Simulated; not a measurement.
CH₂OS₂, closed shell: a nudged elastic band.

The input file, in.yaml:

```yaml
crystal:
  periodic: [false, false, false]
  atoms:
    - {symbol: H, position_ang: [0.918612, -0.938198, -1.184875]}
    - {symbol: O, position_ang: [0.177024, -0.884671, -0.562112]}
    - {symbol: C, position_ang: [0.224911, 0.332519, -0.023441]}
    - {symbol: S, position_ang: [-1.038195, 0.619339, 1.130032]}
    - {symbol: S, position_ang: [1.339985, 1.460422, -0.386743]}
    - {symbol: H, position_ang: [-1.622236, -0.589411, 1.027140]}
basis:
  gaussian: {orbitals: def2-SVP}
hamiltonian: {xc: pbe0, dispersion: d4}
neb:
  images: 5
  climbing: true
  max_iterations: 30
  initial_path: idpp
  f_tol: 2.0
  final_atoms:
    - {symbol: H, position_ang: [1.800845, 0.077359, -1.413971]}
    - {symbol: O, position_ang: [-0.171870, -1.228770, -0.444139]}
    - {symbol: C, position_ang: [-0.016191, -0.116034, -0.041888]}
    - {symbol: S, position_ang: [-1.048968, 0.679951, 1.167431]}
    - {symbol: S, position_ang: [1.281445, 0.980843, -0.567026]}
    - {symbol: H, position_ang: [-1.845161, -0.393349, 1.299594]}
```

Run by:

```bash
dft run in.yaml --threads 2 --pin off --events-out ev --progress --plain --max-ram 4352MiB
```

Output of the program:

```
Functional definition: PBE0
  name "PBE0"
  cite "Adamo & Barone, J. Chem. Phys. 110, 6158 (1999) doi:10.1063/1.478522"
  cite "Perdew, Burke & Ernzerhof, Phys. Rev. Lett. 77, 3865 (1996) doi:10.1103/PhysRevLett.77.3865"
  parent pbe
  parameter a = 0.25
  parameter kappa = 0.804
  parameter beta = 0.06672455060314922
  exchange = (1 - a)*pbe_x(kappa = kappa, mu = beta*pi^2/3) + a*exact_x
  correlation = pbe_c(beta = beta)
766 factors; integrals over basis functions are off by at most 2.7e-4 eV
mean field evaluation 1: about -24765.0567 eV, gradient 3.3e1 eV
mean field evaluation 2: about -24762.5956 eV, gradient 4.9e1 eV
mean field evaluation 4: about -24767.0089 eV, gradient 2.6e0 eV
mean field evaluation 8: about -24767.0553 eV, gradient 4.8e-2 eV
mean field evaluation 16: about -24767.0553 eV, gradient 2.0e-5 eV
mean field -24767.05534368 eV, -910.1724961673 hartree, gradient 2.0e-5 eV, S^2 0.000000; 0 other end points of the search recorded, 0 dependent functions left out
the calculation of the forces begins
reference -24767.05536050 eV, -910.1724967854 hartree; 24, 24 occupied and 50, 50 virtual orbitals, 766 factors
768 factors; integrals over basis functions are off by at most 7.7e-4 eV
mean field -24767.27420056 eV, -910.1805390090 hartree, gradient 1.7e-5 eV, S^2 0.000000; 0 other end points of the search recorded, 0 dependent functions left out
the calculation of the forces begins
reference -24767.27421817 eV, -910.1805396562 hartree; 24, 24 occupied and 50, 50 virtual orbitals, 768 factors
NEB end point (image 0): max|allowed force component| = 2.507e-1 eV/Å (the criterion of neb.relax_end_points is 4.000e-1)
NEB end point (image 6): max|allowed force component| = 2.509e-1 eV/Å (the criterion of neb.relax_end_points is 4.000e-1)
766 factors; integrals over basis functions are off by at most 4.3e-4 eV
mean field evaluation 32: about -24764.0790 eV, gradient 3.1e1 eV
mean field -24766.08996669 eV, -910.1370192173 hartree, gradient 4.9e-5 eV, S^2 0.000000; 0 other end points of the search recorded, 0 dependent functions left out
the calculation of the forces begins
reference -24766.08998423 eV, -910.1370198616 hartree; 24, 24 occupied and 50, 50 virtual orbitals, 766 factors
766 factors; integrals over basis functions are off by at most 6.3e-4 eV
mean field evaluation 64: about -24765.0787 eV, gradient 1.8e-5 eV
mean field -24765.07867189 eV, -910.0998548187 hartree, gradient 1.8e-5 eV, S^2 0.000000; 0 other end points of the search recorded, 0 dependent functions left out
the calculation of the forces begins
reference -24765.07868890 eV, -910.0998554440 hartree; 24, 24 occupied and 50, 50 virtual orbitals, 766 factors
766 factors; integrals over basis functions are off by at most 1.3e-3 eV
mean field -24765.03366621 eV, -910.0982008906 hartree, gradient 6.8e-5 eV, S^2 0.000000; 0 other end points of the search recorded, 0 dependent functions left out
the calculation of the forces begins
reference -24765.03368292 eV, -910.0982015045 hartree; 24, 24 occupied and 50, 50 virtual orbitals, 766 factors
767 factors; integrals over basis functions are off by at most 9.1e-4 eV
mean field evaluation 96: about -24765.7700 eV, gradient 8.0e-5 eV
mean field -24765.76998557 eV, -910.1252601279 hartree, gradient 8.0e-5 eV, S^2 0.000000; 0 other end points of the search recorded, 0 dependent functions left out
the calculation of the forces begins
reference -24765.77000240 eV, -910.1252607464 hartree; 24, 24 occupied and 50, 50 virtual orbitals, 767 factors
769 factors; integrals over basis functions are off by at most 6.2e-4 eV
mean field -24766.75563822 eV, -910.1614821947 hartree, gradient 2.6e-5 eV, S^2 0.000000; 0 other end points of the search recorded, 0 dependent functions left out
the calculation of the forces begins
reference -24766.75565531 eV, -910.1614828226 hartree; 24, 24 occupied and 50, 50 virtual orbitals, 769 factors
NEB iter   1: max|band force component| = 3.087e0 eV/Å  barrier→ = 2.0137 eV  barrier← = 2.2326 eV  Δτ_max = 0.2000 Å  (188 SCF iters)
NEB iter   2: max|band force component| = 2.379e0 eV/Å  barrier→ = 1.1488 eV  barrier← = 1.3678 eV  Δτ_max = 0.2000 Å  (153 SCF iters)
NEB iter   3: max|band force component| = 9.866e0 eV/Å  barrier→ = 1.1148 eV  barrier← = 1.3338 eV  Δτ_max = 0.0990 Å  (160 SCF iters)
NEB iter   4: max|band force component| = 1.259e0 eV/Å  barrier→ = 0.9829 eV  barrier← = 1.2019 eV  CI = image 3  Δτ_max = 0.0000 Å  (291 SCF iters)
Total energy: -24766.19790163 eV, -910.1409857531 hartree
Atom 0 at     1.227917    -0.403397    -1.180354 Å, force     0.947759     1.340979    -0.127521 eV/Å
Atom 1 at     0.022612    -1.015861    -0.499938 Å, force    -0.440831    -0.218217     0.251702 eV/Å
Atom 2 at     0.097288     0.122141    -0.020403 Å, force    -0.548692    -0.296251     0.301259 eV/Å
Atom 3 at    -1.035481     0.711827     1.171657 Å, force    -0.112420    -0.112831     0.037069 eV/Å
Atom 4 at     1.403586     1.049088    -0.633056 Å, force     0.142053    -0.927220    -0.554036 eV/Å
Atom 5 at    -1.715822    -0.463798     1.162095 Å, force     0.012131     0.213540     0.091529 eV/Å
Dipole moment:    -0.173453    -0.004456     0.137594 e Å

[the SCF lines of later steps are left out]
```

The lines “mean field evaluation” count trial sets of orbitals through the whole run, from several starts and some on an approximate energy, so they need not fall steadily or lie above the final value.

Hardware: 2 CPU threads of an Intel Xeon Platinum 8488C, shared host. Wall time about 24 s.


The run ended normally. The force tolerance of 2 eV/Å lets the band stop early, so its barrier is not a converged value.